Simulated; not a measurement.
Problem. K (bcc (W type), Im-3m) is relaxed with plane-wave PAW PBEsol. What lattice parameters of the conventional cell result?

Solution. a = 5.213 Å.

Measured, for comparison: a (Å) 5.212 [static lattice; 0 K; as given in Gábor I. Csonka, John P. Perdew, Adrienn Ruzsinszky et al., Physical Review B (2009), arXiv:0903.4037] against 5.213. The calculation is for a static lattice.

The PBEsol relaxation kept the symmetry of its start.

Potentials: the later of the program's two PAW sets.
